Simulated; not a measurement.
# N₂H (doublet): PBE, BLYP, r2SCAN, B97M-V, PBE0, B3LYP, wB97M-V, B2PLYP over vertical spin and charge gaps, def2-QZVPP, part 2 of 3

Gaussian basis; def2-QZVPP, all electrons in the functionals, frozen cores in the correlation of double hybrids and RPA.

### Step 14. B97M-V, charge 0, doublet

The input, in.yaml:

```yaml
crystal:
  periodic: [false, false, false]
  atoms:
    - {symbol: N, position_ang: [0.000000, -0.129220, 0.530635]}
    - {symbol: N, position_ang: [0.000000, 0.078417, -0.615382]}
    - {symbol: H, position_ang: [0.000000, 0.705987, 1.177680]}
basis:
  gaussian: {orbitals: "def2-QZVPP.json"}
magnetization: {spin_polarized: true, initial_magnetization: 1}
hamiltonian: {xc: {name: B97M-V}}
```

Started as:

```sh
$ dft run in.yaml --threads 1 --pin off --events-out ev --progress --plain --max-ram 2393MiB
```

What it wrote, shortened:

```text
Functional definition: B97M-V
  name "B97M-V"
  cite "Mardirossian & Head-Gordon, J. Chem. Phys. 142, 074111 (2015) doi:10.1063/1.4907719"
  cite "Becke, J. Chem. Phys. 107, 8554 (1997) doi:10.1063/1.475007"
  cite "Vydrov & Van Voorhis, J. Chem. Phys. 133, 244103 (2010) doi:10.1063/1.3521275"
  # Of w^i u^j: cxij and so on, Table III.
[...]
  gx(w, u) = cx00 + cx01*u + cx02*u^2 + (cx10 + cx11*u)*w
[...]
  gos(w, u) = cos00 + cos01*u + cos03*u^3 + cos10*w + cos32*w^3*u^2
[...]
      + integral(e_c_pw_mod_opposite_spin*gos(b97_w_opposite, b97_u_opposite)) + vv10(b, c)
408 factors; their error is unknown
[...]
mean field -2994.92783510 eV, -110.0615679048 hartree, gradient 1.3e-5 eV, S^2 0.755094; 0 other end points of the search recorded, 0 dependent functions left out
reference -2994.92787737 eV, -110.0615694582 hartree; 8, 7 occupied and 136, 137 virtual orbitals, 408 factors
Total energy: -2994.92787737 eV, -110.0615694582 hartree
```

Wall time 11 s (1 thread of Arm Neoverse N1, shared host).

From the report: ⟨S²⟩ of the determinant 0.755 (pure doublet: 0.75).

### Step 15. B97M-V, charge 0, quartet

Edit in.yaml of step 14 so:

```diff
@@ -8,3 +8,3 @@
   gaussian: {orbitals: "def2-QZVPP.json"}
-magnetization: {spin_polarized: true, initial_magnetization: 1}
+magnetization: {spin_polarized: true, initial_magnetization: 3}
 hamiltonian: {xc: {name: B97M-V}}
```

Launched as before.

What it wrote, shortened:

```text
Functional definition: B97M-V
  name "B97M-V"
  cite "Mardirossian & Head-Gordon, J. Chem. Phys. 142, 074111 (2015) doi:10.1063/1.4907719"
  cite "Becke, J. Chem. Phys. 107, 8554 (1997) doi:10.1063/1.475007"
  cite "Vydrov & Van Voorhis, J. Chem. Phys. 133, 244103 (2010) doi:10.1063/1.3521275"
  # Of w^i u^j: cxij and so on, Table III.
[...]
  gx(w, u) = cx00 + cx01*u + cx02*u^2 + (cx10 + cx11*u)*w
[...]
  gos(w, u) = cos00 + cos01*u + cos03*u^3 + cos10*w + cos32*w^3*u^2
[...]
      + integral(e_c_pw_mod_opposite_spin*gos(b97_w_opposite, b97_u_opposite)) + vv10(b, c)
408 factors; their error is unknown
[...]
mean field -2988.82775159 eV, -109.8373939707 hartree, gradient 1.1e-6 eV, S^2 3.759536; 4 other end points of the search recorded, 0 dependent functions left out
reference -2988.82779456 eV, -109.8373955497 hartree; 9, 6 occupied and 135, 138 virtual orbitals, 408 factors
Total energy: -2988.82779456 eV, -109.8373955497 hartree
```

Wall time 45 s (1 thread of Arm Neoverse N1, shared host); peak memory 0.26 GiB.

From the report: ⟨S²⟩ of the determinant 3.760 (pure quartet: 3.75).

From charge 0, doublet: +588.6 kJ/mol.

### Step 16. B97M-V, charge 1, singlet

Edit in.yaml of step 15 so:

```diff
@@ -8,3 +8,4 @@
   gaussian: {orbitals: "def2-QZVPP.json"}
-magnetization: {spin_polarized: true, initial_magnetization: 3}
+total_charge: 1
+magnetization: {spin_polarized: true, initial_magnetization: 0}
 hamiltonian: {xc: {name: B97M-V}}
```

The command is unchanged.

What it wrote, shortened:

```text
Functional definition: B97M-V
  name "B97M-V"
  cite "Mardirossian & Head-Gordon, J. Chem. Phys. 142, 074111 (2015) doi:10.1063/1.4907719"
  cite "Becke, J. Chem. Phys. 107, 8554 (1997) doi:10.1063/1.475007"
  cite "Vydrov & Van Voorhis, J. Chem. Phys. 133, 244103 (2010) doi:10.1063/1.3521275"
  # Of w^i u^j: cxij and so on, Table III.
[...]
  gx(w, u) = cx00 + cx01*u + cx02*u^2 + (cx10 + cx11*u)*w
[...]
  gos(w, u) = cos00 + cos01*u + cos03*u^3 + cos10*w + cos32*w^3*u^2
[...]
      + integral(e_c_pw_mod_opposite_spin*gos(b97_w_opposite, b97_u_opposite)) + vv10(b, c)
408 factors; their error is unknown
[...]
mean field -2985.47547390 eV, -109.7142000380 hartree, gradient 5.5e-5 eV, S^2 0.000000; 0 other end points of the search recorded, 0 dependent functions left out
reference -2985.47550570 eV, -109.7142012064 hartree; 7, 7 occupied and 137, 137 virtual orbitals, 408 factors
Total energy: -2985.47550570 eV, -109.7142012064 hartree
```

Run time: 10 s. Hardware: 1 thread of Arm Neoverse N1, shared host.

From the report: ⟨S²⟩ of the determinant 0.000 (pure singlet: 0.00).

From charge 0, doublet: +912.0 kJ/mol.

### Step 17. B97M-V, charge 1, triplet

Edit in.yaml of step 16 so:

```diff
@@ -9,3 +9,3 @@
 total_charge: 1
-magnetization: {spin_polarized: true, initial_magnetization: 0}
+magnetization: {spin_polarized: true, initial_magnetization: 2}
 hamiltonian: {xc: {name: B97M-V}}
```

The command is unchanged.

What it wrote, shortened:

```text
Functional definition: B97M-V
  name "B97M-V"
  cite "Mardirossian & Head-Gordon, J. Chem. Phys. 142, 074111 (2015) doi:10.1063/1.4907719"
  cite "Becke, J. Chem. Phys. 107, 8554 (1997) doi:10.1063/1.475007"
  cite "Vydrov & Van Voorhis, J. Chem. Phys. 133, 244103 (2010) doi:10.1063/1.3521275"
  # Of w^i u^j: cxij and so on, Table III.
[...]
  gx(w, u) = cx00 + cx01*u + cx02*u^2 + (cx10 + cx11*u)*w
[...]
  gos(w, u) = cos00 + cos01*u + cos03*u^3 + cos10*w + cos32*w^3*u^2
[...]
      + integral(e_c_pw_mod_opposite_spin*gos(b97_w_opposite, b97_u_opposite)) + vv10(b, c)
408 factors; their error is unknown
[...]
mean field -2980.70310936 eV, -109.5388188759 hartree, gradient 2.2e-5 eV, S^2 2.006621; 3 other end points of the search recorded, 0 dependent functions left out
reference -2980.70314430 eV, -109.5388201597 hartree; 8, 6 occupied and 136, 138 virtual orbitals, 408 factors
Total energy: -2980.70314430 eV, -109.5388201597 hartree
```

It took 25 s on 1 thread of Arm Neoverse N1, shared host.

From the report: ⟨S²⟩ of the determinant 2.007 (pure triplet: 2.00).

From charge 0, doublet: +1372.5 kJ/mol.

### Step 18. PBE0, charge 0, doublet

Edit in.yaml of step 17 so:

```diff
@@ -8,4 +8,4 @@
   gaussian: {orbitals: "def2-QZVPP.json"}
-total_charge: 1
-magnetization: {spin_polarized: true, initial_magnetization: 2}
-hamiltonian: {xc: {name: B97M-V}}
+magnetization: {spin_polarized: true, initial_magnetization: 1}
+hamiltonian: {xc: {name: PBE0}}
+output: {orbitals: {seedname: orbitals}}
```

Launched as before.

What it wrote, shortened:

```text
Functional definition: PBE0
  name "PBE0"
  cite "Adamo & Barone, J. Chem. Phys. 110, 6158 (1999) doi:10.1063/1.478522"
  cite "Perdew, Burke & Ernzerhof, Phys. Rev. Lett. 77, 3865 (1996) doi:10.1103/PhysRevLett.77.3865"
  parent pbe
[...]
408 factors; their error is unknown
[...]
mean field -2992.09981284 eV, -109.9576400038 hartree, gradient 5.1e-5 eV, S^2 0.756100; 0 other end points of the search recorded, 0 dependent functions left out
reference -2992.09983528 eV, -109.9576408284 hartree; 8, 7 occupied and 136, 137 virtual orbitals, 408 factors
Total energy: -2992.09983528 eV, -109.9576408284 hartree
```

It took 4 s on 1 thread of Arm Neoverse N1, shared host.

From the report: ⟨S²⟩ of the determinant 0.756 (pure doublet: 0.75).

### Step 19. PBE0, charge 0, quartet

Edit in.yaml of step 18 so:

```diff
@@ -8,3 +8,3 @@
   gaussian: {orbitals: "def2-QZVPP.json"}
-magnetization: {spin_polarized: true, initial_magnetization: 1}
+magnetization: {spin_polarized: true, initial_magnetization: 3}
 hamiltonian: {xc: {name: PBE0}}
```

The command is unchanged.

What it wrote, shortened:

```text
Functional definition: PBE0
  name "PBE0"
  cite "Adamo & Barone, J. Chem. Phys. 110, 6158 (1999) doi:10.1063/1.478522"
  cite "Perdew, Burke & Ernzerhof, Phys. Rev. Lett. 77, 3865 (1996) doi:10.1103/PhysRevLett.77.3865"
  parent pbe
[...]
408 factors; their error is unknown
[...]
mean field -2986.10209261 eV, -109.7372278508 hartree, gradient 9.2e-6 eV, S^2 3.758474; 3 other end points of the search recorded, 0 dependent functions left out
reference -2986.10211571 eV, -109.7372286996 hartree; 9, 6 occupied and 135, 138 virtual orbitals, 408 factors
Total energy: -2986.10211571 eV, -109.7372286996 hartree
```

Wall time 9 s (1 thread of Arm Neoverse N1, shared host).

From the report: ⟨S²⟩ of the determinant 3.758 (pure quartet: 3.75).

From charge 0, doublet: +578.7 kJ/mol.

### Step 20. PBE0, charge 1, singlet

Edit in.yaml of step 19 so:

```diff
@@ -8,3 +8,4 @@
   gaussian: {orbitals: "def2-QZVPP.json"}
-magnetization: {spin_polarized: true, initial_magnetization: 3}
+total_charge: 1
+magnetization: {spin_polarized: true, initial_magnetization: 0}
 hamiltonian: {xc: {name: PBE0}}
```

Same command.

What it wrote, shortened:

```text
Functional definition: PBE0
  name "PBE0"
  cite "Adamo & Barone, J. Chem. Phys. 110, 6158 (1999) doi:10.1063/1.478522"
  cite "Perdew, Burke & Ernzerhof, Phys. Rev. Lett. 77, 3865 (1996) doi:10.1103/PhysRevLett.77.3865"
  parent pbe
[...]
408 factors; their error is unknown
[...]
mean field -2982.54086497 eV, -109.6063551490 hartree, gradient 9.6e-6 eV, S^2 0.000000; 0 other end points of the search recorded, 0 dependent functions left out
reference -2982.54088067 eV, -109.6063557259 hartree; 7, 7 occupied and 137, 137 virtual orbitals, 408 factors
Total energy: -2982.54088067 eV, -109.6063557259 hartree
```

Run time: 3.2 s. Hardware: 1 thread of Arm Neoverse N1, shared host.

From the report: ⟨S²⟩ of the determinant 0.000 (pure singlet: 0.00).

From charge 0, doublet: +922.3 kJ/mol.

### Step 21. PBE0, charge 1, triplet

Edit in.yaml of step 20 so:

```diff
@@ -9,3 +9,3 @@
 total_charge: 1
-magnetization: {spin_polarized: true, initial_magnetization: 0}
+magnetization: {spin_polarized: true, initial_magnetization: 2}
 hamiltonian: {xc: {name: PBE0}}
```

Launched as before.

What it wrote, shortened:

```text
Functional definition: PBE0
  name "PBE0"
  cite "Adamo & Barone, J. Chem. Phys. 110, 6158 (1999) doi:10.1063/1.478522"
  cite "Perdew, Burke & Ernzerhof, Phys. Rev. Lett. 77, 3865 (1996) doi:10.1103/PhysRevLett.77.3865"
  parent pbe
[...]
408 factors; their error is unknown
[...]
mean field -2977.92349574 eV, -109.4366699593 hartree, gradient 2.3e-5 eV, S^2 2.005707; 3 other end points of the search recorded, 0 dependent functions left out
reference -2977.92351395 eV, -109.4366706286 hartree; 8, 6 occupied and 136, 138 virtual orbitals, 408 factors
Total energy: -2977.92351395 eV, -109.4366706286 hartree
```

Run time: 6.5 s. Hardware: 1 thread of Arm Neoverse N1, shared host.

From the report: ⟨S²⟩ of the determinant 2.006 (pure triplet: 2.00).

From charge 0, doublet: +1367.8 kJ/mol.

### Step 22. B3LYP, charge 0, doublet

The input, in.yaml:

```yaml
crystal:
  periodic: [false, false, false]
  atoms:
    - {symbol: N, position_ang: [0.000000, -0.129220, 0.530635]}
    - {symbol: N, position_ang: [0.000000, 0.078417, -0.615382]}
    - {symbol: H, position_ang: [0.000000, 0.705987, 1.177680]}
basis:
  gaussian: {orbitals: "def2-QZVPP.json"}
magnetization: {spin_polarized: true, initial_magnetization: 1}
hamiltonian: {xc: {name: B3LYP}}
```

Launched as before.

What it wrote, shortened:

```text
Functional definition: B3LYP
  name "B3LYP"
  cite "Stephens, Devlin, Chabalowski & Frisch, J. Phys. Chem. 98, 11623 (1994) doi:10.1021/j100096a001"
  cite "Becke, Phys. Rev. A 38, 3098 (1988) doi:10.1103/PhysRevA.38.3098"
  cite "Lee, Yang & Parr, Phys. Rev. B 37, 785 (1988) doi:10.1103/PhysRevB.37.785"
  cite "Vosko, Wilk & Nusair, Can. J. Phys. 58, 1200 (1980) doi:10.1139/p80-159"
[...]
408 factors; their error is unknown
[...]
mean field -2995.61300070 eV, -110.0867472763 hartree, gradient 7.2e-5 eV, S^2 0.755150; 0 other end points of the search recorded, 0 dependent functions left out
reference -2995.61318813 eV, -110.0867541643 hartree; 8, 7 occupied and 136, 137 virtual orbitals, 408 factors
Total energy: -2995.61318813 eV, -110.0867541643 hartree
```

Run time: 3.5 s. Hardware: 1 thread of Arm Neoverse N1, shared host.

From the report: ⟨S²⟩ of the determinant 0.755 (pure doublet: 0.75).

### Step 23. B3LYP, charge 0, quartet

Edit in.yaml of step 22 so:

```diff
@@ -8,3 +8,3 @@
   gaussian: {orbitals: "def2-QZVPP.json"}
-magnetization: {spin_polarized: true, initial_magnetization: 1}
+magnetization: {spin_polarized: true, initial_magnetization: 3}
 hamiltonian: {xc: {name: B3LYP}}
```

Same command.

What it wrote, shortened:

```text
Functional definition: B3LYP
  name "B3LYP"
  cite "Stephens, Devlin, Chabalowski & Frisch, J. Phys. Chem. 98, 11623 (1994) doi:10.1021/j100096a001"
  cite "Becke, Phys. Rev. A 38, 3098 (1988) doi:10.1103/PhysRevA.38.3098"
  cite "Lee, Yang & Parr, Phys. Rev. B 37, 785 (1988) doi:10.1103/PhysRevB.37.785"
  cite "Vosko, Wilk & Nusair, Can. J. Phys. 58, 1200 (1980) doi:10.1139/p80-159"
[...]
408 factors; their error is unknown
[...]
mean field -2989.50669957 eV, -109.8623448488 hartree, gradient 1.1e-5 eV, S^2 3.758108; 1 other end points of the search recorded, 0 dependent functions left out
reference -2989.50688219 eV, -109.8623515598 hartree; 9, 6 occupied and 135, 138 virtual orbitals, 408 factors
Total energy: -2989.50688219 eV, -109.8623515598 hartree
```

It took 7.5 s on 1 thread of Arm Neoverse N1, shared host.

From the report: ⟨S²⟩ of the determinant 3.758 (pure quartet: 3.75).

From charge 0, doublet: +589.2 kJ/mol.

### Step 24. B3LYP, charge 1, singlet

Edit in.yaml of step 23 so:

```diff
@@ -8,3 +8,4 @@
   gaussian: {orbitals: "def2-QZVPP.json"}
-magnetization: {spin_polarized: true, initial_magnetization: 3}
+total_charge: 1
+magnetization: {spin_polarized: true, initial_magnetization: 0}
 hamiltonian: {xc: {name: B3LYP}}
```

The command is unchanged.

What it wrote, shortened:

```text
Functional definition: B3LYP
  name "B3LYP"
  cite "Stephens, Devlin, Chabalowski & Frisch, J. Phys. Chem. 98, 11623 (1994) doi:10.1021/j100096a001"
  cite "Becke, Phys. Rev. A 38, 3098 (1988) doi:10.1103/PhysRevA.38.3098"
  cite "Lee, Yang & Parr, Phys. Rev. B 37, 785 (1988) doi:10.1103/PhysRevB.37.785"
  cite "Vosko, Wilk & Nusair, Can. J. Phys. 58, 1200 (1980) doi:10.1139/p80-159"
[...]
408 factors; their error is unknown
[...]
mean field -2986.00416556 eV, -109.7336290980 hartree, gradient 3.5e-5 eV, S^2 0.000000; 0 other end points of the search recorded, 0 dependent functions left out
reference -2986.00430720 eV, -109.7336343033 hartree; 7, 7 occupied and 137, 137 virtual orbitals, 408 factors
Total energy: -2986.00430720 eV, -109.7336343033 hartree
```

It took 3.9 s on 1 thread of Arm Neoverse N1, shared host.

From the report: ⟨S²⟩ of the determinant 0.000 (pure singlet: 0.00).

From charge 0, doublet: +927.1 kJ/mol.

### Step 25. B3LYP, charge 1, triplet

Edit in.yaml of step 24 so:

```diff
@@ -9,3 +9,3 @@
 total_charge: 1
-magnetization: {spin_polarized: true, initial_magnetization: 0}
+magnetization: {spin_polarized: true, initial_magnetization: 2}
 hamiltonian: {xc: {name: B3LYP}}
```

The command is unchanged.

What it wrote, shortened:

```text
Functional definition: B3LYP
  name "B3LYP"
  cite "Stephens, Devlin, Chabalowski & Frisch, J. Phys. Chem. 98, 11623 (1994) doi:10.1021/j100096a001"
  cite "Becke, Phys. Rev. A 38, 3098 (1988) doi:10.1103/PhysRevA.38.3098"
  cite "Lee, Yang & Parr, Phys. Rev. B 37, 785 (1988) doi:10.1103/PhysRevB.37.785"
  cite "Vosko, Wilk & Nusair, Can. J. Phys. 58, 1200 (1980) doi:10.1139/p80-159"
[...]
408 factors; their error is unknown
[...]
mean field -2981.29365191 eV, -109.5605209144 hartree, gradient 2.2e-5 eV, S^2 2.005168; 3 other end points of the search recorded, 0 dependent functions left out
reference -2981.29380182 eV, -109.5605264234 hartree; 8, 6 occupied and 136, 138 virtual orbitals, 408 factors
Total energy: -2981.29380182 eV, -109.5605264234 hartree
```

Wall time 6.5 s (1 thread of Arm Neoverse N1, shared host).

From the report: ⟨S²⟩ of the determinant 2.005 (pure triplet: 2.00).

From charge 0, doublet: +1381.6 kJ/mol.

[end of part 2 of 3]
